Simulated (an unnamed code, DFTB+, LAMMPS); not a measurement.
bcc Fe, bulk modulus

Reference value: 174 GPa (measured, corrected for temperature and zero-point phonon effects, our sources range from 170 to 175; as tabulated in Levämäki et al. (2014), arXiv:1402.3671).

```
level (code)                   value (GPa)  cell (Å³/atom)  error (%)
-----------------------------  -----------  --------------  ---------
MEAM library.meam-Fe (LAMMPS)          167           11.77       -4.0
GFN1-xTB as cut by DFTB+               129           11.49        -26
LDA (unnamed code)                           249           10.40        +43
BLYP (unnamed code)                          165           11.86       -5.2
PBE (unnamed code)                           197           11.34      +13.2
PBEsol (unnamed code)                        224           10.83        +29
revPBE (unnamed code)                        173           11.60       -0.6
RPBE (unnamed code)                          160           11.71       -8.0
PBE-D3(BJ) (unnamed code)                    212           11.05        +22
r²SCAN (unnamed code)                        170           11.77       -2.3
HSE06 (unnamed code)                         166           12.34       -4.6
PBE0 (unnamed code)                          170           12.32       -2.3
```

Leaving aside GFN1-xTB as cut by DFTB+ (doubt noted below): Once the reference is moved by up to 2.4 % (a margin picked here for doubts on the reference and the settings) and values within 1.7 % count as equal, the nearest can be revPBE (-0.6 %), r²SCAN (-2.3 %), PBE0 (-2.3 %) or MEAM library.meam-Fe (-4.0 %). Of all the other levels in the table, LDA (+43 %) misses by most.

Spin-polarised runs: LDA (parallel moments), BLYP (parallel moments), PBE (parallel moments), PBEsol (parallel moments), revPBE (parallel moments), RPBE (parallel moments), PBE-D3(BJ) (parallel moments), r²SCAN (parallel moments), HSE06 (parallel moments), PBE0 (parallel moments). GFN1-xTB as cut by DFTB+: the method was fitted mainly to molecules. GFN1-xTB as cut by DFTB+: this magnet was run without spin. GFN1-xTB as cut by DFTB+: codes differ in how they cut the long-range tail of xTB's charge interaction in a crystal, so the value belongs to this code. Each level is taken at its own relaxed cell. Cutoffs and k meshes differ between the levels. The unnamed code's density-functional and Hartree–Fock values are scalar-relativistic unless marked +SOC, with PAW data made under PBE.

Empirical potentials (MEAM library.meam-Fe) are fitted to chosen data: where that held the value shown, agreement is built in, and what lay outside the fit can be far off.

Differences are worked out from the printed values.

The unnamed code is an electronic-structure program.
